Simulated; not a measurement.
**NaPH2 (triplet): wave-function methods side by side at scale of all distances = 2.426, 6-31G**

How much of the correlation energy of NaPH2 (triplet) does each wave-function method recover here?

Method: 6-31G, core rule «outside noble gas», up to 10 orbitals frozen; program: unnamed code, Gaussian basis.

To be run: UHF; CCSD(T) on ROHF; CCSD(T) on UHF; CISD; CCSDT(Q) on ROHF; CCSDT(Q) on UHF; CASSCF and MRCISD+Q, 4 electrons in 4 orbitals; CASSCF and NEVPT2, 4 electrons in 4 orbitals; Full CI.

40 further runs of the same task are left out: 19 for a known fault of the program, 14 that didn't finish, 7 set aside as unsound or not needed.

## Step 1: What is computed

The geometry derives from a PBE0/def2-TZVP stationary point (not a proven minimum). All distances are scaled together.

4 atoms, charge 0, spin multiplicity 3.

Atoms are counted from 1 here; the program's logs count them from 0.

No contacts short enough for the rule that draws bonds.

In the tables R marks a restricted open-shell determinant and U an unrestricted one; 'pair' is the active space of 4 electrons in 4 orbitals; energies count from the table's Hartree-Fock row.

## Step 2: UHF

in.yaml reads:

```yaml
crystal:
  periodic: [false, false, false]
  atoms:
    - {symbol: P, position_ang: [0.000000, 0.104530, 3.603918]}
    - {symbol: Na, position_ang: [0.000000, -0.033956, -5.346877]}
    - {symbol: H, position_ang: [0.000000, 0.852470, 6.986007]}
    - {symbol: H, position_ang: [0.000000, -3.290148, 4.221592]}
basis:
  gaussian: {orbitals: 6-31G}
magnetization: {spin_polarized: true, initial_magnetization: 2}
hamiltonian: {xc: hf}
output: {orbitals: {seedname: orbitals}}
```

Run with:

```console
$ dft run in.yaml --threads 1 --pin off --events-out ev --progress --plain --max-ram 2393MiB
```

Standard output:

```text
Functional definition: HF
  name "HF"
  cite "Fock, Z. Phys. 61, 126 (1930) doi:10.1007/BF01340294"
  parent pbe
  exchange = exact_x
  correlation = 0
338 factors; integrals over basis functions are off by at most 2.1e-4 eV
mean field evaluation 1: about -13692.8433 eV, gradient 6.5e0 eV
mean field evaluation 2: about -13692.8441 eV, gradient 6.5e0 eV
mean field evaluation 4: about -13693.0504 eV, gradient 7.3e0 eV
mean field evaluation 8: about -13693.7238 eV, gradient 7.1e0 eV
mean field evaluation 16: about -13701.6426 eV, gradient 4.9e-5 eV
mean field evaluation 32: about -13701.6410 eV, gradient 2.9e-4 eV
mean field evaluation 64: about -13698.1053 eV, gradient 4.2e0 eV
mean field evaluation 96: about -13695.9096 eV, gradient 3.8e0 eV
mean field evaluation 128: about -13693.5215 eV, gradient 7.4e0 eV
mean field evaluation 160: about -13700.3591 eV, gradient 5.0e-3 eV
mean field -13701.68288361 eV, -503.5275586383 hartree, gradient 1.4e-5 eV, S^2 3.976700; 4 other end points of the search recorded, 0 dependent functions left out
reference -13701.68288361 eV, -503.5275586383 hartree; 15, 13 occupied and 15, 17 virtual orbitals, 338 factors
Total energy: -13701.68288361 eV, -503.5275586383 hartree
```

Wall time 0.27 s (1 thread of AMD EPYC 9B45, shared host).

From the report: ⟨S²⟩ of the determinant 3.977 (pure triplet: 2.00). The determinant is far from a pure spin state, so its energy mixes those of several spin states (harmless only where they are near-degenerate, as at dissociation).

## Step 3: CCSD(T) on ROHF

Changes to in.yaml since step 2:

```diff
@@ -9,4 +9,4 @@
   gaussian: {orbitals: 6-31G}
-magnetization: {spin_polarized: true, initial_magnetization: 2}
-hamiltonian: {xc: hf}
-output: {orbitals: {seedname: orbitals}}
+magnetization: {spin_polarized: false, initial_magnetization: 2}
+correlation: {method: ccsd_t, electrons: outside_noble_gas}
+output: {forces: true}
```

Same command.

Standard output:

```text
Functional definition: HF
  name "HF"
  cite "Fock, Z. Phys. 61, 126 (1930) doi:10.1007/BF01340294"
  parent pbe
  exchange = exact_x
  correlation = 0
338 factors; integrals over basis functions are off by at most 2.1e-4 eV
mean field evaluation 1: about -13692.7490 eV, gradient 8.1e0 eV
mean field evaluation 2: about -13692.7492 eV, gradient 8.0e0 eV
mean field evaluation 4: about -13693.5070 eV, gradient 5.0e0 eV
mean field evaluation 8: about -13693.6086 eV, gradient 2.3e0 eV
mean field evaluation 16: about -13693.6836 eV, gradient 1.3e0 eV
mean field evaluation 32: about -13693.3856 eV, gradient 5.2e0 eV
mean field evaluation 64: about -13695.6905 eV, gradient 2.3e-4 eV
mean field evaluation 96: about -13695.3806 eV, gradient 4.2e0 eV
mean field evaluation 128: about -13696.3109 eV, gradient 1.1e0 eV
mean field evaluation 160: about -13695.3246 eV, gradient 3.5e0 eV
mean field evaluation 192: about -13695.1711 eV, gradient 1.6e-1 eV
mean field evaluation 224: about -13696.3454 eV, gradient 2.5e-2 eV
mean field evaluation 256: about -13695.6026 eV, gradient 1.4e-1 eV
mean field evaluation 288: about -13696.3683 eV, gradient 2.9e-2 eV
mean field evaluation 320: about -13696.2943 eV, gradient 2.4e0 eV
mean field evaluation 352: about -13695.1726 eV, gradient 1.5e-1 eV
mean field evaluation 384: about -13695.6465 eV, gradient 1.2e0 eV
mean field evaluation 416: about -13692.4966 eV, gradient 5.4e0 eV
mean field evaluation 448: about -13692.9160 eV, gradient 1.2e0 eV
mean field evaluation 480: about -13692.3181 eV, gradient 1.2e1 eV
mean field evaluation 512: about -13690.8431 eV, gradient 6.7e-2 eV
mean field evaluation 544: about -13693.4848 eV, gradient 6.7e0 eV
mean field evaluation 576: about -13690.8978 eV, gradient 1.3e-3 eV
mean field evaluation 608: about -13694.6134 eV, gradient 5.2e0 eV
mean field evaluation 640: about -13695.6011 eV, gradient 7.8e-1 eV
mean field evaluation 672: about -13693.8702 eV, gradient 3.5e0 eV
mean field evaluation 704: about -13692.8217 eV, gradient 3.2e0 eV
mean field evaluation 736: about -13692.9545 eV, gradient 9.3e0 eV
mean field evaluation 768: about -13693.6966 eV, gradient 1.0e-1 eV
mean field evaluation 800: about -13694.1184 eV, gradient 1.8e0 eV
mean field evaluation 832: about -13693.6747 eV, gradient 2.8e-1 eV
mean field evaluation 864: about -13693.6858 eV, gradient 3.0e-1 eV
mean field evaluation 896: about -13693.0544 eV, gradient 5.7e0 eV
mean field evaluation 928: about -13693.6322 eV, gradient 7.2e-1 eV
mean field evaluation 960: about -13692.4031 eV, gradient 5.5e0 eV
mean field evaluation 992: about -13692.8381 eV, gradient 6.8e0 eV
mean field evaluation 1024: about -13690.9020 eV, gradient 7.1e-2 eV
mean field evaluation 1056: about -13693.3209 eV, gradient 3.8e0 eV
mean field evaluation 1088: about -13689.9940 eV, gradient 3.9e0 eV
mean field evaluation 1120: about -13694.1087 eV, gradient 6.5e0 eV
mean field evaluation 1152: about -13691.2006 eV, gradient 7.5e0 eV
mean field evaluation 1184: about -13693.8669 eV, gradient 1.3e0 eV
mean field evaluation 1216: about -13693.6656 eV, gradient 1.4e-1 eV
mean field evaluation 1248: about -13694.2612 eV, gradient 2.0e0 eV
mean field evaluation 1280: about -13693.6959 eV, gradient 4.1e-4 eV
mean field evaluation 1312: about -13693.3101 eV, gradient 3.1e-1 eV
mean field evaluation 1344: about -13695.5622 eV, gradient 2.7e0 eV
mean field evaluation 1376: about -13688.4859 eV, gradient 8.5e0 eV
mean field evaluation 1408: about -13693.6993 eV, gradient 2.7e-1 eV
mean field evaluation 1440: about -13693.6963 eV, gradient 2.0e-4 eV
mean field evaluation 1472: about -13692.9327 eV, gradient 3.9e0 eV
mean field evaluation 1504: about -13694.9721 eV, gradient 3.1e0 eV
mean field evaluation 1536: about -13693.2513 eV, gradient 4.3e0 eV
mean field evaluation 1568: about -13689.4194 eV, gradient 7.3e0 eV
mean field evaluation 1600: about -13690.3476 eV, gradient 7.7e0 eV
mean field evaluation 1632: about -13693.4545 eV, gradient 1.5e1 eV
mean field evaluation 1664: about -13695.3153 eV, gradient 2.2e0 eV
mean field evaluation 1696: about -13694.1642 eV, gradient 6.2e0 eV
mean field evaluation 1728: about -13695.6342 eV, gradient 2.1e-2 eV
mean field evaluation 1760: about -13693.3062 eV, gradient 2.6e-2 eV
mean field -13696.36960988 eV, -503.3322994304 hartree, gradient 5.0e-6 eV, S^2 2.000000; 39 other end points of the search recorded, 0 dependent functions left out
[... 5 lines left out ...]
determinant -13696.36960988 eV, -503.3322994304 hartree, with singles and doubles -13699.05545002 eV, -503.4310022349 hartree
determinant -13696.34543957 eV, -503.3314111879 hartree, with singles and doubles -13699.02488097 eV, -503.4298788430 hartree
determinant -13695.69054162 eV, -503.3073441321 hartree, with singles and doubles -13699.40140380 eV, -503.4437158020 hartree
determinant -13695.65686905 eV, -503.3061066880 hartree, with singles and doubles -13699.37248068 eV, -503.4426528967 hartree
determinant -13695.63528691 eV, -503.3053135588 hartree, with singles and doubles -13698.89526025 eV, -503.4251153694 hartree
determinant -13695.63435027 eV, -503.3052791380 hartree, with singles and doubles -13698.89409669 eV, -503.4250726096 hartree
determinant -13695.59969241 eV, -503.3040054852 hartree, with singles and doubles -13698.86199288 eV, -503.4238928162 hartree
determinant -13695.46586606 eV, -503.2990874577 hartree, with singles and doubles -13698.84968494 eV, -503.4234405079 hartree
determinant -13695.17212876 eV, -503.2882928108 hartree, with singles and doubles -13698.68980698 eV, -503.4175651010 hartree
determinant -13695.01640843 eV, -503.2825701944 hartree, with singles and doubles -13698.64478984 eV, -503.4159107518 hartree
determinant -13693.71935174 eV, -503.2349042402 hartree, with singles and doubles -13701.11055026 eV, -503.5065257757 hartree
determinant -13693.69630537 eV, -503.2340573017 hartree, with singles and doubles -13697.77814639 eV, -503.3840621923 hartree
determinant -13693.69591994 eV, -503.2340431372 hartree, with singles and doubles -13697.94062761 eV, -503.3900332671 hartree
determinant -13693.69590892 eV, -503.2340427322 hartree, with singles and doubles -13698.00577066 eV, -503.3924272301 hartree
determinant -13693.69528556 eV, -503.2340198244 hartree, with singles and doubles -13697.79350500 eV, -503.3846266107 hartree
determinant -13693.67222420 eV, -503.2331723348 hartree, with singles and doubles -13698.00610902 eV, -503.3924396643 hartree
determinant -13693.67145437 eV, -503.2331440440 hartree, with singles and doubles -13697.82281799 eV, -503.3857038433 hartree
determinant -13693.67126571 eV, -503.2331371111 hartree, with singles and doubles -13697.95679312 eV, -503.3906273387 hartree
determinant -13693.66979281 eV, -503.2330829832 hartree, with singles and doubles -13697.88022929 eV, -503.3878136697 hartree
determinant -13693.66128482 eV, -503.2327703202 hartree, with singles and doubles -13697.92961941 eV, -503.3896287231 hartree
determinant -13693.30537979 eV, -503.2196910517 hartree, with singles and doubles -13698.34919563 eV, -503.4050478648 hartree
determinant -13693.27112910 eV, -503.2184323617 hartree, with singles and doubles -13698.32215426 eV, -503.4040541129 hartree
determinant -13696.36960988 eV, -503.3322994304 hartree, with no singles and doubles
determinant -13695.63528691 eV, -503.3053135588 hartree, with no singles and doubles
determinant -13693.71935174 eV, -503.2349042402 hartree, with singles and doubles -13704.48502786 eV, -503.6305355402 hartree
unrestricted determinant -13701.68288361 eV, -503.5275586383 hartree, S^2 3.9767
10 core orbitals not correlated: weight in the atoms' cores, before any rotation towards them, 1.000 or more for the frozen orbitals, at most 0.000 for the correlated occupied ones
[... 1 line left out ...]
second order -4.78006073 eV of doubles, -0.01859351 eV of singles
[... 299 lines left out ...]
the amplitudes didn't converge, or were refused; trying again from the screening CCSD amplitudes
[... 86 lines left out ...]
Error: not converged in 300 cycles: update norm 5.371e-2, energy change -1.983e-2 eV
```

It took 6 s on 1 thread of AMD EPYC 9B45, shared host.

The run did not converge; it gives no energy for the table.

## Step 4: CCSD(T) on UHF

Changes to in.yaml since step 3:

```diff
@@ -9,3 +9,3 @@
   gaussian: {orbitals: 6-31G}
-magnetization: {spin_polarized: false, initial_magnetization: 2}
+magnetization: {spin_polarized: true, initial_magnetization: 2}
 correlation: {method: ccsd_t, electrons: outside_noble_gas}
```

The command is unchanged.

Standard output (excerpt; [...] marks lines left out):

```text
Functional definition: HF
  name "HF"
  cite "Fock, Z. Phys. 61, 126 (1930) doi:10.1007/BF01340294"
  parent pbe
[...]
338 factors; integrals over basis functions are off by at most 2.1e-4 eV
[...]
mean field -13701.68288361 eV, -503.5275586383 hartree, gradient 3.0e-6 eV, S^2 3.976700; 13 other end points of the search recorded, 0 dependent functions left out
determinant -13701.68288361 eV, -503.5275586383 hartree, with singles and doubles -13702.12282474 eV, -503.5437261769 hartree
determinant -13701.64256958 eV, -503.5260771252 hartree, with singles and doubles -13702.07716711 eV, -503.5420482899 hartree
determinant -13701.64101767 eV, -503.5260200934 hartree, with singles and doubles -13702.07539366 eV, -503.5419831169 hartree
determinant -13700.41735963 eV, -503.4810514899 hartree, with singles and doubles -13705.39362985 eV, -503.6639260477 hartree
[...]
10 core orbitals not correlated: weight in the atoms' cores, before any rotation towards them, 1.000 or more for the frozen orbitals, at most 0.000 for the correlated occupied ones
reference -13701.68288361 eV, -503.5275586383 hartree; 5, 3 occupied and 15, 17 virtual orbitals, 338 factors
second order -0.31785316 eV of doubles, -0.00000000 eV of singles
cycle   1  -0.44893324 eV  change    1.9e-6 eV  update   4.7e-6
[...]
cycle  12  -0.44892311 eV  change    3.6e-7 eV  update   8.1e-7
perturbative correction -0.00610809 eV, -0.0002244683 hartree
[...]
Total energy: -13702.13791481 eV, -503.5442807265 hartree
Atom 0 at     0.000000     0.104530     3.603918 Å, force    -0.000000    -0.049288     0.069715 eV/Å
Atom 1 at     0.000000    -0.033956    -5.346877 Å, force    -0.000000     0.000005     0.000345 eV/Å
Atom 2 at     0.000000     0.852470     6.986007 Å, force    -0.000000    -0.013044    -0.058766 eV/Å
Atom 3 at     0.000000    -3.290148     4.221592 Å, force    -0.000000     0.062327    -0.011294 eV/Å
Dipole moment:    -0.000000     0.002979    -0.004653 e Å
```

Run time: 4.4 s. Hardware: 1 thread of AMD EPYC 9B45, shared host.

From the report: ⟨S²⟩ of the determinant 3.977 (pure triplet: 2.00); correlation -0.4550 eV; T1 0.010; largest double amplitude 0.07. The determinant is far from a pure spin state, so its energy mixes those of several spin states (harmless only where they are near-degenerate, as at dissociation).

## Step 5: CISD

Changes to in.yaml since step 4:

```diff
@@ -9,4 +9,3 @@
   gaussian: {orbitals: 6-31G}
-magnetization: {spin_polarized: true, initial_magnetization: 2}
-correlation: {method: ccsd_t, electrons: outside_noble_gas}
-output: {forces: true}
+magnetization: {spin_polarized: false, initial_magnetization: 2}
+correlation: {active_space: {ras: {orbitals: [3, 2, 15], electrons: 8, max_holes: 2, max_particles: 2}, fixed_orbitals: true}}
```

Launched as before.

Standard output (excerpt; [...] marks lines left out):

```text
Functional definition: HF
  name "HF"
  cite "Fock, Z. Phys. 61, 126 (1930) doi:10.1007/BF01340294"
  parent pbe
[...]
338 factors; integrals over basis functions are off by at most 2.1e-4 eV
[...]
mean field -13696.36960988 eV, -503.3322994304 hartree, gradient 5.0e-6 eV, S^2 2.000000; 29 other end points of the search recorded, 0 dependent functions left out
reference -13696.36960988 eV, -503.3322994304 hartree; 15, 13 occupied and 15, 17 virtual orbitals, 338 factors
state -13701.44805105 eV, -503.5189287010 hartree
Total energy: -13701.44805105 eV, -503.5189287010 hartree
```

Wall time 0.93 s (1 thread of AMD EPYC 9B45, shared host).

From the report: 9,332 determinants.

## Step 6: CCSDT(Q) on ROHF

Changes to in.yaml since step 5:

```diff
@@ -10,2 +10,2 @@
 magnetization: {spin_polarized: false, initial_magnetization: 2}
-correlation: {active_space: {ras: {orbitals: [3, 2, 15], electrons: 8, max_holes: 2, max_particles: 2}, fixed_orbitals: true}}
+correlation: {method: ccsdt_q, electrons: outside_noble_gas}
```

Launched as before.

Standard output (excerpt; [...] marks lines left out):

```text
Functional definition: HF
  name "HF"
  cite "Fock, Z. Phys. 61, 126 (1930) doi:10.1007/BF01340294"
  parent pbe
[...]
548 factors; integrals over basis functions are off by at most 1.3e-7 eV
[...]
mean field -13696.36973079 eV, -503.3323038736 hartree, gradient 5.2e-6 eV, S^2 2.000000; 39 other end points of the search recorded, 0 dependent functions left out
[...]
determinant -13696.36973079 eV, -503.3323038736 hartree, with singles and doubles -13699.05552157 eV, -503.4310048644 hartree
determinant -13696.34552968 eV, -503.3314144993 hartree, with singles and doubles -13699.02493231 eV, -503.4298807296 hartree
determinant -13695.69065619 eV, -503.3073483425 hartree, with singles and doubles -13699.40149998 eV, -503.4437193364 hartree
determinant -13695.65696231 eV, -503.3061101152 hartree, with singles and doubles -13699.37255716 eV, -503.4426557073 hartree
determinant -13695.63543057 eV, -503.3053188383 hartree, with singles and doubles -13698.89534905 eV, -503.4251186327 hartree
[...]
unrestricted determinant -13701.68292403 eV, -503.5275601239 hartree, S^2 3.9767
10 core orbitals not correlated: weight in the atoms' cores, before any rotation towards them, 1.000 or more for the frozen orbitals, at most 0.000 for the correlated occupied ones
reference -13693.71944820 eV, -503.2349077850 hartree; 5, 3 occupied and 15, 17 virtual orbitals, 548 factors
second order -4.78006383 eV of doubles, -0.01859169 eV of singles
cycle   1  -4.76859287 eV  change    -1.4e0 eV  update   2.6e-1
[...]
the amplitudes didn't converge, or were refused; trying again from the screening CCSD amplitudes
[...]
cycle 231  -11.54117312 eV  change   -6.4e-8 eV  update   3.4e-8
perturbative correction 31.13376960 eV, 1.1441449297 hartree
WARN: the results are in doubt because among natural orbitals full CI differs from the method by -26.194 eV
WARN: the method's energy lies above the unrestricted determinant's, so it is not that of the lowest state
WARN: the results are in doubt because a second pair is broken (10.24)
Total energy: -13674.12685172 eV, -502.5148931445 hartree
In doubt: a second pair is broken (10.24)
In doubt: among natural orbitals full CI differs from the method by -26.194 eV
```

Wall time 23 s (1 thread of AMD EPYC 9B45, shared host).

From the report: correlation 19.5926 eV; T1 0.153; largest double amplitude 2.99. Mind the lines of doubt at the end of the log.

## Step 7: CCSDT(Q) on UHF

Changes to in.yaml since step 6:

```diff
@@ -9,3 +9,3 @@
   gaussian: {orbitals: 6-31G}
-magnetization: {spin_polarized: false, initial_magnetization: 2}
+magnetization: {spin_polarized: true, initial_magnetization: 2}
 correlation: {method: ccsdt_q, electrons: outside_noble_gas}
```

Launched as before.

Standard output (excerpt; [...] marks lines left out):

```text
Functional definition: HF
  name "HF"
  cite "Fock, Z. Phys. 61, 126 (1930) doi:10.1007/BF01340294"
  parent pbe
[...]
548 factors; integrals over basis functions are off by at most 1.3e-7 eV
[...]
mean field -13701.68292403 eV, -503.5275601239 hartree, gradient 2.9e-6 eV, S^2 3.976700; 13 other end points of the search recorded, 0 dependent functions left out
determinant -13701.68292403 eV, -503.5275601239 hartree, with singles and doubles -13702.12285089 eV, -503.5437271379 hartree
determinant -13701.64267706 eV, -503.5260810750 hartree, with singles and doubles -13702.07726274 eV, -503.5420518042 hartree
determinant -13701.64112697 eV, -503.5260241101 hartree, with singles and doubles -13702.07549093 eV, -503.5419866912 hartree
determinant -13700.41748764 eV, -503.4810561942 hartree, with singles and doubles -13705.37965358 eV, -503.6634124292 hartree
[...]
determinant -13700.41748764 eV, -503.4810561942 hartree, with no singles and doubles
determinant -13700.41729389 eV, -503.4810490742 hartree, with no singles and doubles
determinant -13700.41076592 eV, -503.4808091758 hartree, with no singles and doubles
determinant -13700.37017962 eV, -503.4793176568 hartree, with no singles and doubles
determinant -13700.35917638 eV, -503.4789132949 hartree, with no singles and doubles
10 core orbitals not correlated: weight in the atoms' cores, before any rotation towards them, 1.000 or more for the frozen orbitals, at most 0.000 for the correlated occupied ones
reference -13701.68292403 eV, -503.5275601239 hartree; 5, 3 occupied and 15, 17 virtual orbitals, 548 factors
second order -0.31786005 eV of doubles, -0.00000000 eV of singles
cycle   1  -0.40191310 eV  change   -8.4e-2 eV  update   2.5e-2
[...]
cycle  66  -0.47154192 eV  change    6.0e-9 eV  update   7.9e-7
perturbative correction -0.00049448 eV, -0.0000181720 hartree
Total energy: -13702.15496044 eV, -503.5449071420 hartree
```

It took 10 s on 1 thread of AMD EPYC 9B45, shared host.

From the report: ⟨S²⟩ of the determinant 3.977 (pure triplet: 2.00); correlation -0.4720 eV; T1 0.020; largest double amplitude 0.25. The determinant is far from a pure spin state, so its energy mixes those of several spin states (harmless only where they are near-degenerate, as at dissociation).

[end of part 1 of 2]
